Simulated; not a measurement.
# CH₂B (doublet): PBE, r2SCAN, PBE0, B3LYP over a scan of the scale of all distances, cc-pVDZ

Aim: run CH₂B (doublet) with these functionals over a scan of the scale of all distances, and hold them against the top wave-function level at the same points.

Program: an electronic-structure code, Gaussian basis. Level of theory: cc-pVDZ, all electrons in the functionals. These are calculated values, not measurements.

Plan: PBE, r2SCAN, PBE0, B3LYP, at 0.878; 1.000; 1.119; 1.277; 1.481; 1.747; 2.039; 2.401.

18 further runs of the same task are left out: 1 for a known fault of the program, 1 for a mislabelled method, 13 that didn't finish, 3 set aside as unsound or not needed.

## (1) The geometry

The geometry derives from a PBE0/def2-TZVP stationary point (not a proven minimum). All distances are scaled together.

4 atoms, charge 0, spin multiplicity 2.

Atoms are counted from 1 here; the program's logs count them from 0.

Bond lengths: B1–C2 1.382 Å, C2–H3 1.086 Å, C2–H4 1.086 Å. Angles: B1–C2–H3 121.6°, B1–C2–H4 121.6°, H3–C2–H4 116.9°.

No dispersion term is added. B3LYP takes the VWN-RPA correlation.

The geometry shown and the zero of energy belong to the point 1.000. The yardstick, UCCSDT(Q), and other wave-function levels (R restricted, U unrestricted, valence and pair active spaces) come from earlier runs.

## (2) PBE, 0.878

The input, in.yaml:

```yaml
crystal:
  periodic: [false, false, false]
  atoms:
    - {symbol: B, position_ang: [0.000000, 0.000000, 0.725668]}
    - {symbol: C, position_ang: [0.000000, 0.000000, -0.487592]}
    - {symbol: H, position_ang: [0.000000, -0.812289, -0.986603]}
    - {symbol: H, position_ang: [0.000000, 0.812289, -0.986603]}
basis:
  gaussian: {orbitals: cc-pVDZ}
magnetization: {spin_polarized: true, initial_magnetization: 1}
hamiltonian: {xc: {name: PBE}}
output: {orbitals: {seedname: orbitals}}
```

Started as:

```sh
> dft run in.yaml --threads 1 --pin off --events-out ev --progress --plain --max-ram 2393MiB
```

What it wrote:

```text
Functional definition: PBE
  name "PBE"
  cite "Perdew, Burke & Ernzerhof, Phys. Rev. Lett. 77, 3865 (1996) doi:10.1103/PhysRevLett.77.3865"
  parent pbe
  parameter kappa = 0.804
  parameter beta = 0.06672455060314922
  exchange = pbe_x(kappa = kappa, mu = beta*pi^2/3)
  correlation = pbe_c(beta = beta)
450 factors; their error is unknown
mean field evaluation 1: about -1725.9181 eV, gradient 4.7e1 eV
mean field evaluation 2: about -1697.6544 eV, gradient 7.5e1 eV
mean field evaluation 4: about -1736.4307 eV, gradient 6.7e0 eV
mean field evaluation 8: about -1736.7005 eV, gradient 1.1e-2 eV
mean field -1736.70045539 eV, -63.8225645577 hartree, gradient 6.3e-5 eV, S^2 0.756757; 0 other end points of the search recorded, 0 dependent functions left out
reference -1736.70048109 eV, -63.8225655023 hartree; 7, 6 occupied and 31, 32 virtual orbitals, 450 factors
Total energy: -1736.70048109 eV, -63.8225655023 hartree
```

Wall time 0.72 s (1 thread of Arm Neoverse V1, shared host).

From the report: ⟨S²⟩ of the determinant 0.757 (pure doublet: 0.75).

## (3) PBE, 1.000

The input, in.yaml:

```yaml
crystal:
  periodic: [false, false, false]
  atoms:
    - {symbol: B, position_ang: [0.000000, 0.000000, 0.826501]}
    - {symbol: C, position_ang: [0.000000, 0.000000, -0.555344]}
    - {symbol: H, position_ang: [0.000000, -0.925158, -1.123694]}
    - {symbol: H, position_ang: [0.000000, 0.925158, -1.123694]}
basis:
  gaussian: {orbitals: cc-pVDZ}
magnetization: {spin_polarized: true, initial_magnetization: 1}
hamiltonian: {xc: {name: PBE}}
output: {orbitals: {seedname: orbitals}}
```

Same command.

What it wrote, shortened:

```text
Functional definition: PBE
  name "PBE"
  cite "Perdew, Burke & Ernzerhof, Phys. Rev. Lett. 77, 3865 (1996) doi:10.1103/PhysRevLett.77.3865"
  parent pbe
[...]
450 factors; their error is unknown
[...]
mean field -1738.81979346 eV, -63.9004487951 hartree, gradient 9.5e-6 eV, S^2 0.761188; 5 other end points of the search recorded, 0 dependent functions left out
reference -1738.81981980 eV, -63.9004497631 hartree; 7, 6 occupied and 31, 32 virtual orbitals, 450 factors
Total energy: -1738.81981980 eV, -63.9004497631 hartree
```

Run time: 2 s. Hardware: 1 thread of Arm Neoverse V1, shared host.

From the report: ⟨S²⟩ of the determinant 0.761 (pure doublet: 0.75).

## (4) PBE, 1.119

The input, in.yaml:

```yaml
crystal:
  periodic: [false, false, false]
  atoms:
    - {symbol: B, position_ang: [0.000000, 0.000000, 0.924855]}
    - {symbol: C, position_ang: [0.000000, 0.000000, -0.621430]}
    - {symbol: H, position_ang: [0.000000, -1.035252, -1.257414]}
    - {symbol: H, position_ang: [0.000000, 1.035252, -1.257414]}
basis:
  gaussian: {orbitals: cc-pVDZ}
magnetization: {spin_polarized: true, initial_magnetization: 1}
hamiltonian: {xc: {name: PBE}}
output: {orbitals: {seedname: orbitals}}
```

The command is unchanged.

What it wrote, shortened:

```text
Functional definition: PBE
  name "PBE"
  cite "Perdew, Burke & Ernzerhof, Phys. Rev. Lett. 77, 3865 (1996) doi:10.1103/PhysRevLett.77.3865"
  parent pbe
[...]
450 factors; their error is unknown
[...]
mean field -1738.11130956 eV, -63.8744124921 hartree, gradient 5.1e-6 eV, S^2 0.769732; 7 other end points of the search recorded, 0 dependent functions left out
reference -1738.11133626 eV, -63.8744134733 hartree; 7, 6 occupied and 31, 32 virtual orbitals, 450 factors
Total energy: -1738.11133626 eV, -63.8744134733 hartree
```

Run time: 2.8 s. Hardware: 1 thread of Arm Neoverse V1, shared host.

From the report: ⟨S²⟩ of the determinant 0.770 (pure doublet: 0.75).

From 1.000: +68.4 kJ/mol.

## (5) PBE, 1.277

The input, in.yaml:

```yaml
crystal:
  periodic: [false, false, false]
  atoms:
    - {symbol: B, position_ang: [0.000000, 0.000000, 1.055442]}
    - {symbol: C, position_ang: [0.000000, 0.000000, -0.709174]}
    - {symbol: H, position_ang: [0.000000, -1.181427, -1.434957]}
    - {symbol: H, position_ang: [0.000000, 1.181427, -1.434957]}
basis:
  gaussian: {orbitals: cc-pVDZ}
magnetization: {spin_polarized: true, initial_magnetization: 1}
hamiltonian: {xc: {name: PBE}}
output: {orbitals: {seedname: orbitals}}
```

Same command.

What it wrote, shortened:

```text
Functional definition: PBE
  name "PBE"
  cite "Perdew, Burke & Ernzerhof, Phys. Rev. Lett. 77, 3865 (1996) doi:10.1103/PhysRevLett.77.3865"
  parent pbe
[...]
450 factors; their error is unknown
[...]
mean field -1736.07862741 eV, -63.7997128010 hartree, gradient 8.7e-6 eV, S^2 0.755660; 5 other end points of the search recorded, 0 dependent functions left out
reference -1736.07865304 eV, -63.7997137427 hartree; 7, 6 occupied and 31, 32 virtual orbitals, 450 factors
Total energy: -1736.07865304 eV, -63.7997137427 hartree
```

Wall time 2.5 s (1 thread of Arm Neoverse V1, shared host).

From the report: ⟨S²⟩ of the determinant 0.756 (pure doublet: 0.75).

From 1.000: +264.5 kJ/mol.

## (6) PBE, 1.481

The input, in.yaml:

```yaml
crystal:
  periodic: [false, false, false]
  atoms:
    - {symbol: B, position_ang: [0.000000, 0.000000, 1.224048]}
    - {symbol: C, position_ang: [0.000000, 0.000000, -0.822464]}
    - {symbol: H, position_ang: [0.000000, -1.370159, -1.664191]}
    - {symbol: H, position_ang: [0.000000, 1.370159, -1.664191]}
basis:
  gaussian: {orbitals: cc-pVDZ}
magnetization: {spin_polarized: true, initial_magnetization: 1}
hamiltonian: {xc: {name: PBE}}
output: {orbitals: {seedname: orbitals}}
```

Launched as before.

What it wrote, shortened:

```text
Functional definition: PBE
  name "PBE"
  cite "Perdew, Burke & Ernzerhof, Phys. Rev. Lett. 77, 3865 (1996) doi:10.1103/PhysRevLett.77.3865"
  parent pbe
[...]
450 factors; their error is unknown
[...]
mean field -1733.24724727 eV, -63.6956614999 hartree, gradient 1.9e-5 eV, S^2 0.759014; 5 other end points of the search recorded, 0 dependent functions left out
reference -1733.24727553 eV, -63.6956625387 hartree; 7, 6 occupied and 31, 32 virtual orbitals, 450 factors
Total energy: -1733.24727553 eV, -63.6956625387 hartree
```

Wall time 2 s (1 thread of Arm Neoverse V1, shared host).

From the report: ⟨S²⟩ of the determinant 0.759 (pure doublet: 0.75).

From 1.000: +537.7 kJ/mol.

## (7) PBE, 1.747

The input, in.yaml:

```yaml
crystal:
  periodic: [false, false, false]
  atoms:
    - {symbol: B, position_ang: [0.000000, 0.000000, 1.443897]}
    - {symbol: C, position_ang: [0.000000, 0.000000, -0.970186]}
    - {symbol: H, position_ang: [0.000000, -1.616251, -1.963093]}
    - {symbol: H, position_ang: [0.000000, 1.616251, -1.963093]}
basis:
  gaussian: {orbitals: cc-pVDZ}
magnetization: {spin_polarized: true, initial_magnetization: 1}
hamiltonian: {xc: {name: PBE}}
output: {orbitals: {seedname: orbitals}}
```

Same command.

What it wrote, shortened:

```text
Functional definition: PBE
  name "PBE"
  cite "Perdew, Burke & Ernzerhof, Phys. Rev. Lett. 77, 3865 (1996) doi:10.1103/PhysRevLett.77.3865"
  parent pbe
[...]
450 factors; their error is unknown
[...]
mean field -1729.92626641 eV, -63.5736177043 hartree, gradient 2.1e-5 eV, S^2 0.792492; 14 other end points of the search recorded, 0 dependent functions left out
reference -1729.92630010 eV, -63.5736189425 hartree; 7, 6 occupied and 31, 32 virtual orbitals, 450 factors
Total energy: -1729.92630010 eV, -63.5736189425 hartree
```

Run time: 5 s. Hardware: 1 thread of Arm Neoverse V1, shared host.

From the report: ⟨S²⟩ of the determinant 0.792 (pure doublet: 0.75).

From 1.000: +858.1 kJ/mol.

## (8) PBE, 2.039

The input, in.yaml:

```yaml
crystal:
  periodic: [false, false, false]
  atoms:
    - {symbol: B, position_ang: [0.000000, 0.000000, 1.685236]}
    - {symbol: C, position_ang: [0.000000, 0.000000, -1.132346]}
    - {symbol: H, position_ang: [0.000000, -1.886397, -2.291212]}
    - {symbol: H, position_ang: [0.000000, 1.886397, -2.291212]}
basis:
  gaussian: {orbitals: cc-pVDZ}
magnetization: {spin_polarized: true, initial_magnetization: 1}
hamiltonian: {xc: {name: PBE}}
output: {orbitals: {seedname: orbitals}}
```

Same command.

What it wrote, shortened:

```text
Functional definition: PBE
  name "PBE"
  cite "Perdew, Burke & Ernzerhof, Phys. Rev. Lett. 77, 3865 (1996) doi:10.1103/PhysRevLett.77.3865"
  parent pbe
[...]
450 factors; their error is unknown
[...]
mean field -1727.50092369 eV, -63.4844880033 hartree, gradient 1.5e-5 eV, S^2 1.652951; 14 other end points of the search recorded, 0 dependent functions left out
reference -1727.50096522 eV, -63.4844895295 hartree; 7, 6 occupied and 31, 32 virtual orbitals, 450 factors
Total energy: -1727.50096522 eV, -63.4844895295 hartree
```

It took 6.5 s on 1 thread of Arm Neoverse V1, shared host.

From the report: ⟨S²⟩ of the determinant 1.653 (pure doublet: 0.75). The determinant is far from a pure spin state, so its energy mixes those of several spin states (harmless only where they are near-degenerate, as at dissociation).

From 1.000: +1092.1 kJ/mol.

## (9) PBE, 2.401

The input, in.yaml:

```yaml
crystal:
  periodic: [false, false, false]
  atoms:
    - {symbol: B, position_ang: [0.000000, 0.000000, 1.984429]}
    - {symbol: C, position_ang: [0.000000, 0.000000, -1.333381]}
    - {symbol: H, position_ang: [0.000000, -2.221304, -2.697989]}
    - {symbol: H, position_ang: [0.000000, 2.221304, -2.697989]}
basis:
  gaussian: {orbitals: cc-pVDZ}
magnetization: {spin_polarized: true, initial_magnetization: 1}
hamiltonian: {xc: {name: PBE}}
output: {orbitals: {seedname: orbitals}}
```

The command is unchanged.

What it wrote, shortened:

```text
Functional definition: PBE
  name "PBE"
  cite "Perdew, Burke & Ernzerhof, Phys. Rev. Lett. 77, 3865 (1996) doi:10.1103/PhysRevLett.77.3865"
  parent pbe
[...]
450 factors; their error is unknown
[...]
mean field -1726.10212990 eV, -63.4330832799 hartree, gradient 3.1e-6 eV, S^2 2.383229; 17 other end points of the search recorded, 0 dependent functions left out
reference -1726.10217822 eV, -63.4330850555 hartree; 7, 6 occupied and 31, 32 virtual orbitals, 450 factors
Total energy: -1726.10217822 eV, -63.4330850555 hartree
```

It took 8 s on 1 thread of Arm Neoverse V1, shared host.

From the report: ⟨S²⟩ of the determinant 2.383 (pure doublet: 0.75). The determinant is far from a pure spin state, so its energy mixes those of several spin states (harmless only where they are near-degenerate, as at dissociation).

From 1.000: +1227.1 kJ/mol.

## (10) r2SCAN, 0.878

The input, in.yaml:

```yaml
crystal:
  periodic: [false, false, false]
  atoms:
    - {symbol: B, position_ang: [0.000000, 0.000000, 0.725668]}
    - {symbol: C, position_ang: [0.000000, 0.000000, -0.487592]}
    - {symbol: H, position_ang: [0.000000, -0.812289, -0.986603]}
    - {symbol: H, position_ang: [0.000000, 0.812289, -0.986603]}
basis:
  gaussian: {orbitals: cc-pVDZ}
magnetization: {spin_polarized: true, initial_magnetization: 1}
hamiltonian: {xc: {name: r2SCAN}}
```

Same command.

What it wrote, shortened:

```text
Functional definition: r2SCAN
  name "r2SCAN"
  cite "Furness, Kaplan, Ning, Perdew & Sun, J. Phys. Chem. Lett. 11, 8208 (2020) doi:10.1021/acs.jpclett.0c02405"
  cite "Furness, Kaplan, Ning, Perdew & Sun, J. Phys. Chem. Lett. 11, 9248 (2020) doi:10.1021/acs.jpclett.0c03077"
  parent r2scan
[...]
450 factors; their error is unknown
[...]
mean field -1738.43389435 eV, -63.8862672645 hartree, gradient 2.6e-5 eV, S^2 0.762206; 0 other end points of the search recorded, 0 dependent functions left out
reference -1738.43390267 eV, -63.8862675703 hartree; 7, 6 occupied and 31, 32 virtual orbitals, 450 factors
Total energy: -1738.43390267 eV, -63.8862675703 hartree
```

It took 1.5 s on 1 thread of Arm Neoverse V1, shared host.

From the report: ⟨S²⟩ of the determinant 0.762 (pure doublet: 0.75).

## (11) r2SCAN, 1.000

The input, in.yaml:

```yaml
crystal:
  periodic: [false, false, false]
  atoms:
    - {symbol: B, position_ang: [0.000000, 0.000000, 0.826501]}
    - {symbol: C, position_ang: [0.000000, 0.000000, -0.555344]}
    - {symbol: H, position_ang: [0.000000, -0.925158, -1.123694]}
    - {symbol: H, position_ang: [0.000000, 0.925158, -1.123694]}
basis:
  gaussian: {orbitals: cc-pVDZ}
magnetization: {spin_polarized: true, initial_magnetization: 1}
hamiltonian: {xc: {name: r2SCAN}}
```

The command is unchanged.

What it wrote, shortened:

```text
Functional definition: r2SCAN
  name "r2SCAN"
  cite "Furness, Kaplan, Ning, Perdew & Sun, J. Phys. Chem. Lett. 11, 8208 (2020) doi:10.1021/acs.jpclett.0c02405"
  cite "Furness, Kaplan, Ning, Perdew & Sun, J. Phys. Chem. Lett. 11, 9248 (2020) doi:10.1021/acs.jpclett.0c03077"
  parent r2scan
[...]
450 factors; their error is unknown
[...]
mean field -1740.45395408 eV, -63.9605030904 hartree, gradient 2.7e-5 eV, S^2 0.775086; 1 other end points of the search recorded, 0 dependent functions left out
reference -1740.45396251 eV, -63.9605034001 hartree; 7, 6 occupied and 31, 32 virtual orbitals, 450 factors
Total energy: -1740.45396251 eV, -63.9605034001 hartree
```

Run time: 1.9 s. Hardware: 1 thread of Arm Neoverse V1, shared host.

From the report: ⟨S²⟩ of the determinant 0.775 (pure doublet: 0.75).

## (12) r2SCAN, 1.119

The input, in.yaml:

```yaml
crystal:
  periodic: [false, false, false]
  atoms:
    - {symbol: B, position_ang: [0.000000, 0.000000, 0.924855]}
    - {symbol: C, position_ang: [0.000000, 0.000000, -0.621430]}
    - {symbol: H, position_ang: [0.000000, -1.035252, -1.257414]}
    - {symbol: H, position_ang: [0.000000, 1.035252, -1.257414]}
basis:
  gaussian: {orbitals: cc-pVDZ}
magnetization: {spin_polarized: true, initial_magnetization: 1}
hamiltonian: {xc: {name: r2SCAN}}
```

Same command.

What it wrote, shortened:

```text
Functional definition: r2SCAN
  name "r2SCAN"
  cite "Furness, Kaplan, Ning, Perdew & Sun, J. Phys. Chem. Lett. 11, 8208 (2020) doi:10.1021/acs.jpclett.0c02405"
  cite "Furness, Kaplan, Ning, Perdew & Sun, J. Phys. Chem. Lett. 11, 9248 (2020) doi:10.1021/acs.jpclett.0c03077"
  parent r2scan
[...]
450 factors; their error is unknown
[...]
mean field -1739.63576305 eV, -63.9304351247 hartree, gradient 2.5e-5 eV, S^2 0.813570; 8 other end points of the search recorded, 0 dependent functions left out
reference -1739.63577184 eV, -63.9304354476 hartree; 7, 6 occupied and 31, 32 virtual orbitals, 450 factors
Total energy: -1739.63577184 eV, -63.9304354476 hartree
```

It took 5.5 s on 1 thread of Arm Neoverse V1, shared host.

From the report: ⟨S²⟩ of the determinant 0.814 (pure doublet: 0.75).

From 1.000: +78.9 kJ/mol.

## (13) r2SCAN, 1.277

The input, in.yaml:

```yaml
crystal:
  periodic: [false, false, false]
  atoms:
    - {symbol: B, position_ang: [0.000000, 0.000000, 1.055442]}
    - {symbol: C, position_ang: [0.000000, 0.000000, -0.709174]}
    - {symbol: H, position_ang: [0.000000, -1.181427, -1.434957]}
    - {symbol: H, position_ang: [0.000000, 1.181427, -1.434957]}
basis:
  gaussian: {orbitals: cc-pVDZ}
magnetization: {spin_polarized: true, initial_magnetization: 1}
hamiltonian: {xc: {name: r2SCAN}}
```

Launched as before.

What it wrote, shortened:

```text
Functional definition: r2SCAN
  name "r2SCAN"
  cite "Furness, Kaplan, Ning, Perdew & Sun, J. Phys. Chem. Lett. 11, 8208 (2020) doi:10.1021/acs.jpclett.0c02405"
  cite "Furness, Kaplan, Ning, Perdew & Sun, J. Phys. Chem. Lett. 11, 9248 (2020) doi:10.1021/acs.jpclett.0c03077"
  parent r2scan
[...]
450 factors; their error is unknown
[...]
mean field -1737.52389052 eV, -63.8528252406 hartree, gradient 6.6e-6 eV, S^2 0.924173; 9 other end points of the search recorded, 0 dependent functions left out
reference -1737.52389972 eV, -63.8528255787 hartree; 7, 6 occupied and 31, 32 virtual orbitals, 450 factors
Total energy: -1737.52389972 eV, -63.8528255787 hartree
```

Run time: 9.5 s. Hardware: 1 thread of Arm Neoverse V1, shared host.

From the report: ⟨S²⟩ of the determinant 0.924 (pure doublet: 0.75).

From 1.000: +282.7 kJ/mol.

## (14) r2SCAN, 1.481

The input, in.yaml:

```yaml
crystal:
  periodic: [false, false, false]
  atoms:
    - {symbol: B, position_ang: [0.000000, 0.000000, 1.224048]}
    - {symbol: C, position_ang: [0.000000, 0.000000, -0.822464]}
    - {symbol: H, position_ang: [0.000000, -1.370159, -1.664191]}
    - {symbol: H, position_ang: [0.000000, 1.370159, -1.664191]}
basis:
  gaussian: {orbitals: cc-pVDZ}
magnetization: {spin_polarized: true, initial_magnetization: 1}
hamiltonian: {xc: {name: r2SCAN}}
```

Same command.

What it wrote, shortened:

```text
Functional definition: r2SCAN
  name "r2SCAN"
  cite "Furness, Kaplan, Ning, Perdew & Sun, J. Phys. Chem. Lett. 11, 8208 (2020) doi:10.1021/acs.jpclett.0c02405"
  cite "Furness, Kaplan, Ning, Perdew & Sun, J. Phys. Chem. Lett. 11, 9248 (2020) doi:10.1021/acs.jpclett.0c03077"
  parent r2scan
[...]
450 factors; their error is unknown
[...]
mean field -1734.51849945 eV, -63.7423791558 hartree, gradient 7.1e-6 eV, S^2 0.767324; 2 other end points of the search recorded, 0 dependent functions left out
reference -1734.51850901 eV, -63.7423795072 hartree; 7, 6 occupied and 31, 32 virtual orbitals, 450 factors
Total energy: -1734.51850901 eV, -63.7423795072 hartree
```

Wall time 3.4 s (1 thread of Arm Neoverse V1, shared host).

From the report: ⟨S²⟩ of the determinant 0.767 (pure doublet: 0.75).

From 1.000: +572.7 kJ/mol.

## (15) r2SCAN, 1.747

The input, in.yaml:

```yaml
crystal:
  periodic: [false, false, false]
  atoms:
    - {symbol: B, position_ang: [0.000000, 0.000000, 1.443897]}
    - {symbol: C, position_ang: [0.000000, 0.000000, -0.970186]}
    - {symbol: H, position_ang: [0.000000, -1.616251, -1.963093]}
    - {symbol: H, position_ang: [0.000000, 1.616251, -1.963093]}
basis:
  gaussian: {orbitals: cc-pVDZ}
magnetization: {spin_polarized: true, initial_magnetization: 1}
hamiltonian: {xc: {name: r2SCAN}}
output: {forces: true}
```

Launched as before.

What it wrote:

```text
Functional definition: r2SCAN
  name "r2SCAN"
  cite "Furness, Kaplan, Ning, Perdew & Sun, J. Phys. Chem. Lett. 11, 8208 (2020) doi:10.1021/acs.jpclett.0c02405"
  cite "Furness, Kaplan, Ning, Perdew & Sun, J. Phys. Chem. Lett. 11, 9248 (2020) doi:10.1021/acs.jpclett.0c03077"
  parent r2scan
  parameter k0 = 0.174
  parameter k1 = 0.065
  parameter a1 = 4.9479
  exchange = r2scan_x(k0 = k0, k1 = k1, a1 = a1)
  correlation = r2scan_c
450 factors; their error is unknown
mean field evaluation 1: about -1728.4661 eV, gradient 1.7e1 eV
mean field evaluation 2: about -1615.3397 eV, gradient 9.5e1 eV
mean field evaluation 4: about -1729.0806 eV, gradient 1.2e1 eV
mean field evaluation 8: about -1731.0595 eV, gradient 3.0e-1 eV
mean field evaluation 16: about -1731.0814 eV, gradient 5.0e-2 eV
mean field evaluation 32: about -1731.0816 eV, gradient 2.1e-5 eV
mean field evaluation 64: about -1729.4128 eV, gradient 2.0e-1 eV
mean field evaluation 96: about -1730.7421 eV, gradient 5.9e0 eV
mean field -1731.08156048 eV, -63.6160739784 hartree, gradient 2.1e-5 eV, S^2 1.104257; 8 other end points of the search recorded, 0 dependent functions left out
the calculation of the forces begins
reference -1731.08157181 eV, -63.6160743948 hartree; 7, 6 occupied and 31, 32 virtual orbitals, 450 factors
Total energy: -1731.08157181 eV, -63.6160743948 hartree
Atom 0 at     0.000000     0.000000     1.443897 Å, force    -0.000000     0.000000    -2.851524 eV/Å
Atom 1 at     0.000000     0.000000    -0.970186 Å, force     0.000000    -0.000000    -0.046894 eV/Å
Atom 2 at     0.000000    -1.616251    -1.963093 Å, force    -0.000000     2.613156     1.449209 eV/Å
Atom 3 at     0.000000     1.616251    -1.963093 Å, force    -0.000000    -2.613156     1.449209 eV/Å
Dipole moment:    -0.000000    -0.000000     0.407907 e Å
```

It took 8 s on 1 thread of Arm Neoverse V1, shared host.

From the report: ⟨S²⟩ of the determinant 1.104 (pure doublet: 0.75).

From 1.000: +904.3 kJ/mol.

## (16) r2SCAN, 2.039

The input, in.yaml:

```yaml
crystal:
  periodic: [false, false, false]
  atoms:
    - {symbol: B, position_ang: [0.000000, 0.000000, 1.685236]}
    - {symbol: C, position_ang: [0.000000, 0.000000, -1.132346]}
    - {symbol: H, position_ang: [0.000000, -1.886397, -2.291212]}
    - {symbol: H, position_ang: [0.000000, 1.886397, -2.291212]}
basis:
  gaussian: {orbitals: cc-pVDZ}
magnetization: {spin_polarized: true, initial_magnetization: 1}
hamiltonian: {xc: {name: r2SCAN}}
```

Same command.

What it wrote, shortened:

```text
Functional definition: r2SCAN
  name "r2SCAN"
  cite "Furness, Kaplan, Ning, Perdew & Sun, J. Phys. Chem. Lett. 11, 8208 (2020) doi:10.1021/acs.jpclett.0c02405"
  cite "Furness, Kaplan, Ning, Perdew & Sun, J. Phys. Chem. Lett. 11, 9248 (2020) doi:10.1021/acs.jpclett.0c03077"
  parent r2scan
[...]
450 factors; their error is unknown
[...]
mean field -1728.91348552 eV, -63.5363986931 hartree, gradient 1.0e-5 eV, S^2 1.996851; 17 other end points of the search recorded, 0 dependent functions left out
reference -1728.91349849 eV, -63.5363991699 hartree; 7, 6 occupied and 31, 32 virtual orbitals, 450 factors
Total energy: -1728.91349849 eV, -63.5363991699 hartree
```

It took 19 s on 1 thread of Arm Neoverse V1, shared host.

From the report: ⟨S²⟩ of the determinant 1.997 (pure doublet: 0.75). The determinant is far from a pure spin state, so its energy mixes those of several spin states (harmless only where they are near-degenerate, as at dissociation).

From 1.000: +1113.5 kJ/mol.

[end of part 1 of 3]
